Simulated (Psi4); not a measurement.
# A workflow on C3HN (cyanoacetylene)

We compute a geometry optimisation (HF/6-31G*), then vibrational wavenumbers of C3HN (cyanoacetylene). Input form: an ASE script.

The results are computed with Psi4 1.11.

**What was measured.**

From NIST CCCBDB, for the gas: dipole moment 3.72 D.

How close the calculation comes is told at the end.

## (1) The molecule

C3HN: 5 atoms, total charge 0, spin state singlet. SMILES: `C#CC#N`. The shape is that of a PBE0-D4/def2-TZVP optimisation. The run starts from this shape.

Bond lengths: C1–C2 1.201 Å, C2–C3 1.369 Å, C3–N4 1.154 Å, C1–H5 1.066 Å. Angles: C1–C2–C3 180.0°, C2–C3–N4 180.0°, C2–C1–H5 179.9°.

## (2) A geometry optimisation at HF/6-31G(d) (density fitting, Cartesian functions) (run 1)

The input, run.py:

```python
import numpy as np
from ase.calculators.psi4 import Psi4
from ase import Atoms
from ase.optimize import BFGSLineSearch

atoms = Atoms(['C', 'C', 'C', 'N', 'H'], positions=[
    [-0.137800, 1.253000, 0.148800],
    [-0.000300, 0.068900, 0.002100],
    [0.157500, -1.280600, -0.165000],
    [0.291100, -2.418400, -0.305600],
    [-0.260600, 2.303500, 0.278300],
])
calc = Psi4(atoms=atoms, method='scf', basis='6-31G*', memory='1600MB', num_threads=1, charge=0, multiplicity=1, label='calc')
atoms.calc = calc

opt = BFGSLineSearch(atoms)
done = opt.run(fmax=0.02, steps=60)
print('converged:', done)
for s, p in zip(atoms.symbols, atoms.positions):
    print(f'{s:2s} {p[0]:12.6f} {p[1]:12.6f} {p[2]:12.6f}')
```

Started as:

```sh
$ python run.py
```

calc.dat:

```text
gradient() will perform analytic gradient computation.

   => Loading Basis Set <=

    Name: 6-31G*
    Role: ORBITAL
    Keyword: BASIS

         ---------------------------------------------------------
                                   SCF
                              RHF Reference
                        1 Threads,   1525 MiB Core
         ---------------------------------------------------------

  ==> Geometry <==

    Molecular point group: c1
    Full point group: C1

    Geometry (in Angstrom), charge = 0, multiplicity = 1:

       Center              X                  Y                   Z               Mass
    ------------   -----------------  -----------------  -----------------  -----------------
         C           -0.216843152495     1.856313359277     0.229629560808    12.000000000000
         C           -0.080535640098     0.687910959894     0.085145601730    12.000000000000
         C            0.079720886384    -0.683288517038    -0.084501031514    12.000000000000
         N            0.210871946146    -1.803415000309    -0.223145151604    14.003074004430
         H           -0.338313280503     2.899435905024     0.358622268544     1.007825032230

  Running in c1 symmetry.

[... 84 lines left out ...]
   @DF-RHF iter SAD:  -167.36683578107537   -1.67367e+02   0.00000e+00
[... 2 lines left out ...]
   @DF-RHF iter   3:  -168.54815922535144   -3.56434e-02   5.70030e-04 DIIS/ADIIS
[... 2 lines left out ...]
   @DF-RHF iter   6:  -168.54909278831693   -1.28908e-05   1.57047e-05 DIIS
[... 2 lines left out ...]
   @DF-RHF iter   9:  -168.54909365123058   -4.64138e-09   2.18201e-07 DIIS
[... 2 lines left out ...]
  Energy and wave function converged.
[... 33 lines left out ...]
    Nuclear Repulsion Energy =             77.5732397900679018
[... 2 lines left out ...]
    Total Energy =                       -168.5490936513962197
[... 16 lines left out ...]
 Dipole Z            :         -0.1405564            0.3368456            0.1962892
[... 25 lines left out ...]
  Nuclear repulsion =   77.573239790067902

  ==> Basis Set <==

  Basis Set: 6-31G*
    Blend: 6-31G*
    Number of shells: 26
    Number of basis functions: 62
    Number of Cartesian functions: 62
    Spherical Harmonics?: false
    Max angular momentum: 2

  ==> DFJKGrad: Density-Fitted SCF Gradients <==

    Gradient:                    1
    J tasked:                  Yes
    K tasked:                  Yes
    wK tasked:                  No
    Integrals threads:           1
    Memory [MiB]:             1144
    Schwarz Cutoff:          1E-12
    Fitting Condition:       1E-10

   => Auxiliary Basis Set <=

  Basis Set: (6-31G* AUX)
    Blend: CC-PVDZ-JKFIT
    Number of shells: 105
    Number of basis functions: 349
    Number of Cartesian functions: 349
    Spherical Harmonics?: false
    Max angular momentum: 3

  -Total Gradient:
     Atom            X                  Y                   Z
    ------   -----------------  -----------------  -----------------
       1       -0.000035651119     0.000225184739     0.000026162621
       2        0.000028579775    -0.000269927434    -0.000030849439
       3       -0.000051469536     0.000372653368     0.000048292079
       4        0.000047137490    -0.000322117759    -0.000042377422
       5        0.000011403391    -0.000005792914    -0.000001227840

	total time  =          1 seconds =       0.02 minutes
```

On the terminal:

```text
Step[ FC]     Time          Energy          fmax
BFGSLineSearch:    0[  0] 18:41:10    -4586.404231       3.5068
BFGSLineSearch:    1[  2] 18:41:12    -4586.451094       0.4989
BFGSLineSearch:    2[  4] 18:41:15    -4586.453994       0.2205
BFGSLineSearch:    3[  6] 18:41:17    -4586.454112       0.2790
BFGSLineSearch:    4[  8] 18:41:19    -4586.454401       0.1124
BFGSLineSearch:    5[  9] 18:41:21    -4586.454451       0.0195
converged: True
C     -0.137843     1.250202     0.148199
C     -0.001536     0.081800     0.003715
C      0.158721    -1.289400    -0.165931
N      0.289872    -2.409526    -0.304575
H     -0.259313     2.293325     0.277192
```

Wall time 13 s (1 thread of Intel Xeon Platinum 8259CL at 2.50GHz (Skylake/Cascade Lake), shared host); peak memory 0.23 GiB.

Steps, from the record of the run:

```tsv
step	energy from the first frame kept (eV)	largest force (eV/Å)
0	0.0000	3.5068
1	23.4801	149.6242
2	-0.0469	0.4989
3	0.0864	3.2602
4	-0.0498	0.2205
5	-0.0276	2.1882
6	-0.0499	0.2790
7	-0.0457	0.5566
8	-0.0502	0.1124
9	-0.0502	0.0195
```

After the run. Bond lengths: C1–C2 1.185 Å, C2–C3 1.391 Å, C3–N4 1.136 Å, C1–H5 1.058 Å. Angles: C1–C2–C3 180.0°, C2–C3–N4 180.0°, C2–C1–H5 180.0°.

## (3) Vibrational wavenumbers at HF/6-31G(d) (density fitting, Cartesian functions) (run 2)

The input, run.py:

```python
import numpy as np
from ase.calculators.psi4 import Psi4
from ase import Atoms
from ase.vibrations import Vibrations

mol = Atoms(['C', 'C', 'C', 'N', 'H'], positions=[
    [-0.137518, 1.247661, 0.147920],
    [-0.001210, 0.079258, 0.003436],
    [0.159046, -1.291941, -0.166210],
    [0.290197, -2.412067, -0.304854],
    [-0.258988, 2.290783, 0.276913],
])
calc = Psi4(atoms=mol, method='scf', basis='6-31G*', memory='1600MB', num_threads=1, charge=0, multiplicity=1, label='c3hn')
mol.calc = calc

vib = Vibrations(mol, delta=0.01)
vib.run()
vib.summary()
```

Started as:

```sh
$ python run.py
```

c3hn.dat:

```text
gradient() will perform analytic gradient computation.

   => Loading Basis Set <=

    Name: 6-31G*
    Role: ORBITAL
    Keyword: BASIS

         ---------------------------------------------------------
                                   SCF
                              RHF Reference
                        1 Threads,   1525 MiB Core
         ---------------------------------------------------------

  ==> Geometry <==

    Molecular point group: c1
    Full point group: C1

    Geometry (in Angstrom), charge = 0, multiplicity = 1:

       Center              X                  Y                   Z               Mass
    ------------   -----------------  -----------------  -----------------  -----------------
         C           -0.216843233506     1.856313441736     0.229431659226    12.000000000000
         C           -0.080535233506     0.687910441736     0.084947659226    12.000000000000
         C            0.079720766494    -0.683288558264    -0.084698340774    12.000000000000
         N            0.210871766494    -1.803414558264    -0.223342340774    14.003074004430
         H           -0.338313233506     2.899435441736     0.368424659226     1.007825032230

  Running in c1 symmetry.

[... 84 lines left out ...]
   @DF-RHF iter SAD:  -167.36632351369698   -1.67366e+02   0.00000e+00
[... 2 lines left out ...]
   @DF-RHF iter   3:  -168.54815411546588   -3.56364e-02   5.70046e-04 DIIS/ADIIS
[... 2 lines left out ...]
   @DF-RHF iter   6:  -168.54908777708664   -1.29101e-05   1.57148e-05 DIIS
[... 2 lines left out ...]
   @DF-RHF iter   9:  -168.54908864150224   -4.64581e-09   2.18306e-07 DIIS
[... 2 lines left out ...]
  Energy and wave function converged.
[... 33 lines left out ...]
    Nuclear Repulsion Energy =             77.5683872640110508
[... 2 lines left out ...]
    Total Energy =                       -168.5490886416683907
[... 16 lines left out ...]
 Dipole Z            :         -0.1454690            0.3460356            0.2005666
[... 25 lines left out ...]
  Nuclear repulsion =   77.568387264011051

  ==> Basis Set <==

  Basis Set: 6-31G*
    Blend: 6-31G*
    Number of shells: 26
    Number of basis functions: 62
    Number of Cartesian functions: 62
    Spherical Harmonics?: false
    Max angular momentum: 2

  ==> DFJKGrad: Density-Fitted SCF Gradients <==

    Gradient:                    1
    J tasked:                  Yes
    K tasked:                  Yes
    wK tasked:                  No
    Integrals threads:           1
    Memory [MiB]:             1144
    Schwarz Cutoff:          1E-12
    Fitting Condition:       1E-10

   => Auxiliary Basis Set <=

  Basis Set: (6-31G* AUX)
    Blend: CC-PVDZ-JKFIT
    Number of shells: 105
    Number of basis functions: 349
    Number of Cartesian functions: 349
    Spherical Harmonics?: false
    Max angular momentum: 3

  -Total Gradient:
     Atom            X                  Y                   Z
    ------   -----------------  -----------------  -----------------
       1        0.000081150650    -0.000776860215    -0.000772710934
       2        0.000029136711    -0.000273743420     0.000132943929
       3       -0.000049725606     0.000355722177     0.000168558218
       4        0.000046667990    -0.000317949425    -0.000064719335
       5       -0.000107229746     0.001012830884     0.000535928122

	total time  =          0 seconds =       0.00 minutes
```

On the terminal:

```text
---------------------
  #    meV     cm^-1
---------------------
  0    0.0i      0.4i
  1    0.0i      0.3i
  2    0.0i      0.0i
  3    1.2       9.6
  4    1.3      10.4
  5   34.0     274.1
  6   34.0     274.3
  7   76.3     615.3
  8   76.3     615.3
  9  105.0     847.0
 10  105.0     847.1
 11  116.1     936.8
 12  296.0    2387.5
 13  329.1    2654.5
 14  454.0    3661.6
---------------------
Zero-point energy: 0.814 eV
```

Run time: 25 s. Hardware: 1 thread of Intel Xeon Platinum 8259CL at 2.50GHz (Skylake/Cascade Lake), shared host; peak memory 0.26 GiB.

## (4) Outcome

| quantity | value |
| --- | --- |
| run 1, HF/6-31G*: total energy at the end | -168.54909 Eh |
| run 1, HF/6-31G*: dipole moment | 4.09 D |
| run 1, HF/6-31G*: HOMO energy | -11.65 eV |
| run 1, HF/6-31G*: LUMO energy | 2.96 eV |
| run 1, HF/6-31G*: HOMO–LUMO gap | 14.61 eV |

In words: The measured dipole moment is 3.72 D (NIST CCCBDB); the computed value is 0.37 D (10 %) too high.
